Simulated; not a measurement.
# CHB (singlet): one geometry, many settings at distance B1–H3 = 1.177 Å

What do other methods and options give for CHB (singlet) at this geometry, and how long do they take?

Computed with an electronic-structure code, Gaussian basis. Level: the settings change from run to run.

18 further runs of the same task are left out: 3 for a known fault of the program, 11 that didn't finish, 4 set aside as unsound or not needed.

## (1) The system

The geometry derives from a PBE0/def2-TZVP stationary point (not a proven minimum). One bond is set to the value named and the two fragments are kept rigid.

3 atoms, charge 0, spin multiplicity 1.

Atoms are counted from 1 here; the program's logs count them from 0.

Bond lengths: B1–C2 1.464 Å, B1–H3 1.177 Å. Angles: C2–B1–H3 180.0°.

## (2) MRCISD+Q(relaxed)(4,7)/6-31G

Contents of in.yaml:

```yaml
crystal:
  periodic: [false, false, false]
  atoms:
    - {symbol: B, position_ang: [0.000000, 0.000000, 0.095674]}
    - {symbol: C, position_ang: [0.000000, 0.000000, -1.368483]}
    - {symbol: H, position_ang: [0.000000, 0.000000, 1.272810]}
basis:
  gaussian: {orbitals: 6-31G, point_charges: [{charge: -0.50, position_ang: [3.346, -0.427, -0.597]}]}
correlation: {method: fic_mrcisd_q_relaxed, electrons: valence, active_space: {window: {electrons: 4, orbitals: 7}}}
```

Run with:

```bash
dft run in.yaml --threads 1 --pin off --events-out ev --progress --plain --max-ram 2393MiB
```

Output (excerpt; [...] marks lines left out):

```text
Functional definition: HF
  name "HF"
  cite "Fock, Z. Phys. 61, 126 (1930) doi:10.1007/BF01340294"
  parent pbe
[...]
285 factors; integrals over basis functions are off by at most 2.2e-4 eV
[...]
mean field -1710.91874246 eV, -62.8751040829 hartree, gradient 1.9e-6 eV, S^2 0.000000; 6 other end points of the search recorded, 0 dependent functions left out; unrestricted orbitals would lower it
reference -1710.91874246 eV, -62.8751040829 hartree; 6, 6 occupied and 14, 14 virtual orbitals, 285 factors
state -1712.77476596 eV, -62.9433116886 hartree
contracted CI cycle   1: correlation 0.00000000 eV, 0.0000000000 hartree, residual 9.62e0 eV
contracted CI cycle   2: correlation -1.74490402 eV, -0.0641240401 hartree, residual 2.57e0 eV
contracted CI cycle   3: correlation -1.89221266 eV, -0.0695375325 hartree, residual 1.21e0 eV
contracted CI cycle   4: correlation -1.92180496 eV, -0.0706250295 hartree, residual 6.79e-1 eV
contracted CI cycle   5: correlation -1.93269487 eV, -0.0710252264 hartree, residual 4.06e-1 eV
contracted CI cycle   6: correlation -1.93651068 eV, -0.0711654548 hartree, residual 2.21e-1 eV
contracted CI cycle   7: correlation -1.93786310 eV, -0.0712151554 hartree, residual 1.76e-1 eV
contracted CI cycle   8: correlation -1.93873597 eV, -0.0712472328 hartree, residual 1.24e-1 eV
contracted CI cycle   9: correlation -1.93937525 eV, -0.0712707260 hartree, residual 1.11e-1 eV
[...]
contracted CI cycle   4: correlation -1.95933446 eV, -0.0720042132 hartree, residual 3.46e-1 eV
contracted CI cycle   5: correlation -1.96240143 eV, -0.0721169223 hartree, residual 1.87e-1 eV
contracted CI cycle   6: correlation -1.96326621 eV, -0.0721487024 hartree, residual 1.11e-1 eV
contracted CI cycle   7: correlation -1.96369676 eV, -0.0721645247 hartree, residual 8.51e-2 eV
contracted CI cycle   8: correlation -1.96395010 eV, -0.0721738350 hartree, residual 6.23e-2 eV
contracted CI cycle   9: correlation -1.96407153 eV, -0.0721782973 hartree, residual 4.60e-2 eV
contracted CI cycle  10: correlation -1.96412343 eV, -0.0721802046 hartree, residual 2.81e-2 eV
contracted CI cycle  11: correlation -1.96413884 eV, -0.0721807711 hartree, residual 1.16e-2 eV
contracted CI cycle  12: correlation -1.96414225 eV, -0.0721808965 hartree, residual 5.30e-3 eV
contracted CI cycle  13: correlation -1.96414297 eV, -0.0721809229 hartree, residual 2.75e-3 eV
contracted CI cycle  14: correlation -1.96414317 eV, -0.0721809300 hartree, residual 1.61e-3 eV
contracted CI cycle  15: correlation -1.96414325 eV, -0.0721809329 hartree, residual 1.07e-3 eV
state -1712.77324629 eV, -62.9432558416 hartree; corrected -1714.82520736 eV, -63.0186640201 hartree
state -1712.77324629 eV, -62.9432558416 hartree; corrected -1714.82520736 eV, -63.0186640201 hartree
the orbitals are reached from a further start. From the first start the search ends at -1712.77476005 eV, -62.9433114713 hartree
WARN: the results are in doubt because another end's mean lies 0.002 eV lower, and its corrected mean 0.009 eV higher
Total energy: -1714.82520736 eV, -63.0186640201 hartree
In doubt: another end's mean lies 0.002 eV lower, and its corrected mean 0.009 eV higher
```

Wall time 2.2 s (1 thread of Arm Neoverse V2, shared host).

From the report: 441 determinants; active occupations 1.94, 1.59, 0.35, 0.08, 0.03, 0.01, 0.00. The program marks this result as in doubt; its last lines say why.

## (3) CCSDT(Q) on RHF/6-31G

Contents of in.yaml:

```yaml
crystal:
  periodic: [false, false, false]
  atoms:
    - {symbol: B, position_ang: [0.000000, 0.000000, 0.095674]}
    - {symbol: C, position_ang: [0.000000, 0.000000, -1.368483]}
    - {symbol: H, position_ang: [0.000000, 0.000000, 1.272810]}
basis:
  gaussian: {orbitals: 6-31G}
magnetization: {spin_polarized: false}
correlation: {method: ccsdt_q, electrons: valence}
```

The command is unchanged.

Output (excerpt; [...] marks lines left out):

```text
Functional definition: HF
  name "HF"
  cite "Fock, Z. Phys. 61, 126 (1930) doi:10.1007/BF01340294"
  parent pbe
[...]
443 factors; integrals over basis functions are off by at most 8.5e-8 eV
[...]
mean field -1710.70612375 eV, -62.8672904895 hartree, gradient 2.3e-6 eV, S^2 0.000000; 5 other end points of the search recorded, 0 dependent functions left out; unrestricted orbitals would lower it
determinant -1710.70612375 eV, -62.8672904895 hartree, with singles and doubles -1714.45627208 eV, -63.0051058988 hartree
determinant -1707.21223113 eV, -62.7388923041 hartree, with singles and doubles -1712.22177415 eV, -62.9229896143 hartree
2 core orbitals not correlated: weight in the atoms' cores, before any rotation towards them, 1.000 or more for the frozen orbitals, at most 0.000 for the correlated occupied ones
reference -1710.70612375 eV, -62.8672904895 hartree; 4, 4 occupied and 14, 14 virtual orbitals, 443 factors
second order -2.91504913 eV of doubles, -0.00000000 eV of singles
cycle   1  -3.39599338 eV  change   -4.8e-1 eV  update   7.7e-2
[...]
cycle  31  -3.91132298 eV  change    4.2e-7 eV  update   1.7e-7
perturbative correction -0.03246856 eV, -0.0011931977 hartree
Total energy: -1714.64991529 eV, -63.0122221554 hartree
```

Run time: 0.69 s. Hardware: 1 thread of Arm Neoverse V2, shared host.

From the report: correlation -3.9438 eV; T1 0.013; largest double amplitude 0.45.

## (4) BCCD on UHF/def2-SVP

Changes to in.yaml since step 3:

```diff
@@ -7,4 +7,6 @@
 basis:
-  gaussian: {orbitals: 6-31G}
-magnetization: {spin_polarized: false}
-correlation: {method: ccsdt_q, electrons: valence}
+  gaussian: {orbitals: def2-SVP}
+magnetization: {spin_polarized: true, initial_magnetization: 0}
+correlation: {method: bccd, electrons: all}
+accuracy: high
+output: {forces: true}
```

Launched as before.

Output (excerpt; [...] marks lines left out):

```text
Functional definition: HF
  name "HF"
  cite "Fock, Z. Phys. 61, 126 (1930) doi:10.1007/BF01340294"
  parent pbe
[...]
653 factors; integrals over basis functions are off by at most 3.5e-9 eV
[...]
mean field -1711.01990718 eV, -62.8788218177 hartree, gradient 1.1e-8 eV, S^2 1.004428; 25 other end points of the search recorded, 0 dependent functions left out
determinant -1711.01990718 eV, -62.8788218177 hartree, with singles and doubles -1715.99008305 eV, -63.0614724122 hartree
determinant -1710.24369881 eV, -62.8502966864 hartree, with singles and doubles -1715.46596670 eV, -63.0422114917 hartree
determinant -1709.97594632 eV, -62.8404569639 hartree, with singles and doubles -1715.43018813 eV, -63.0408966533 hartree
determinant -1709.97404463 eV, -62.8403870780 hartree, with singles and doubles -1715.43256787 eV, -63.0409841072 hartree
[...]
determinant -1710.24369881 eV, -62.8502966864 hartree, with singles and doubles -1715.53240448 eV, -63.0446530349 hartree
reference -1711.01990718 eV, -62.8788218177 hartree; 6, 6 occupied and 27, 27 virtual orbitals, 653 factors
second order -4.11397648 eV of doubles, -0.00000000 eV of singles
cycle   1  -4.97487619 eV  change    6.8e-3 eV  update   6.3e-3
[...]
cycle  22  -4.97434920 eV  change   1.9e-10 eV  update  8.4e-10
WARN: the results are in doubt because among natural orbitals full CI differs from the method by +0.535 eV
[...]
Total energy: -1715.99425638 eV, -63.0616257792 hartree
Atom 0 at     0.000000     0.000000     0.095674 Å, force    -0.000000     0.000000    -0.527177 eV/Å
Atom 1 at     0.000000     0.000000    -1.368483 Å, force     0.000000    -0.000000     0.242491 eV/Å
Atom 2 at     0.000000     0.000000     1.272810 Å, force     0.000000    -0.000000     0.284686 eV/Å
Dipole moment:    -0.000000     0.000000     0.570377 e Å
In doubt: among natural orbitals full CI differs from the method by +0.535 eV
```

Wall time 7 s (1 thread of Arm Neoverse V2, shared host).

From the report: ⟨S²⟩ of the determinant 1.004 (pure singlet: 0.00); correlation -4.9743 eV; largest double amplitude 0.15. The determinant is far from a pure spin state, so its energy mixes those of several spin states (harmless only where they are near-degenerate, as at dissociation). The program marks this result as in doubt; its last lines say why.

## (5) CASCI(4,7)/6-31G

Contents of in.yaml:

```yaml
crystal:
  periodic: [false, false, false]
  atoms:
    - {symbol: B, position_ang: [0.000000, 0.000000, 0.095674]}
    - {symbol: C, position_ang: [0.000000, 0.000000, -1.368483]}
    - {symbol: H, position_ang: [0.000000, 0.000000, 1.272810]}
basis:
  gaussian: {orbitals: 6-31G}
correlation: {active_space: {window: {electrons: 4, orbitals: 7}, fixed_orbitals: true}}
output: {forces: true}
```

The command is unchanged.

Output (excerpt; [...] marks lines left out):

```text
Functional definition: HF
  name "HF"
  cite "Fock, Z. Phys. 61, 126 (1930) doi:10.1007/BF01340294"
  parent pbe
[...]
285 factors; integrals over basis functions are off by at most 2.2e-4 eV
[...]
mean field -1710.70610775 eV, -62.8672899015 hartree, gradient 2.3e-6 eV, S^2 0.000000; 5 other end points of the search recorded, 0 dependent functions left out
reference -1710.70610775 eV, -62.8672899015 hartree; 6, 6 occupied and 14, 14 virtual orbitals, 285 factors
state -1711.72358175 eV, -62.9046813814 hartree
[...]
Total energy: -1711.72358175 eV, -62.9046813814 hartree
Atom 0 at     0.000000     0.000000     0.095674 Å, force     0.000000    -0.000000     1.119654 eV/Å
Atom 1 at     0.000000     0.000000    -1.368483 Å, force    -0.000000     0.000000    -0.723410 eV/Å
Atom 2 at     0.000000     0.000000     1.272810 Å, force    -0.000000    -0.000000    -0.396244 eV/Å
Dipole moment:    -0.000000     0.000000     0.491554 e Å
```

Wall time 0.15 s (1 thread of Arm Neoverse V2, shared host).

From the report: 113 determinants; active occupations 1.96, 1.63, 0.33, 0.07, 0.02, 0.00, 0.00.

## (6) CCSDT(Q) on RHF/6-31G*

Contents of in.yaml:

```yaml
crystal:
  periodic: [false, false, false]
  atoms:
    - {symbol: B, position_ang: [0.000000, 0.000000, 0.095674]}
    - {symbol: C, position_ang: [0.000000, 0.000000, -1.368483]}
    - {symbol: H, position_ang: [0.000000, 0.000000, 1.272810]}
basis:
  gaussian: {orbitals: "6-31G*", point_charges: [{charge: -1.00, position_ang: [3.404, -0.376, -0.642]}]}
magnetization: {spin_polarized: false}
correlation: {method: ccsdt_q, electrons: all}
```

The command is unchanged.

Output (excerpt; [...] marks lines left out):

```text
Functional definition: HF
  name "HF"
  cite "Fock, Z. Phys. 61, 126 (1930) doi:10.1007/BF01340294"
  parent pbe
[...]
540 factors; integrals over basis functions are off by at most 1.8e-7 eV
[...]
mean field -1711.76533367 eV, -62.9062157362 hartree, gradient 2.2e-6 eV, S^2 0.000000; 6 other end points of the search recorded, 0 dependent functions left out; unrestricted orbitals would lower it
determinant -1711.76533367 eV, -62.9062157362 hartree, with singles and doubles -1717.21681761 eV, -63.1065540759 hartree
determinant -1711.27286054 eV, -62.8881176825 hartree, with singles and doubles -1716.76982942 eV, -63.0901275629 hartree
determinant -1711.76533367 eV, -62.9062157362 hartree, with singles and doubles -1717.21876451 eV, -63.1066256229 hartree
determinant -1711.27286054 eV, -62.8881176825 hartree, with singles and doubles -1716.77581353 eV, -63.0903474746 hartree
[...]
reference -1711.76533367 eV, -62.9062157362 hartree; 6, 6 occupied and 26, 26 virtual orbitals, 540 factors
second order -4.51231679 eV of doubles, -0.00000000 eV of singles
cycle   1  -5.08522868 eV  change   -5.7e-1 eV  update   8.0e-2
[...]
cycle  35  -5.70180192 eV  change   -3.5e-8 eV  update   2.1e-7
perturbative correction -0.02232869 eV, -0.0008205642 hartree
Total energy: -1717.48946428 eV, -63.1165736560 hartree
```

It took 7 s on 1 thread of Arm Neoverse V2, shared host.

From the report: correlation -5.7241 eV; T1 0.013; largest double amplitude 0.23.

[end of part 1 of 2]
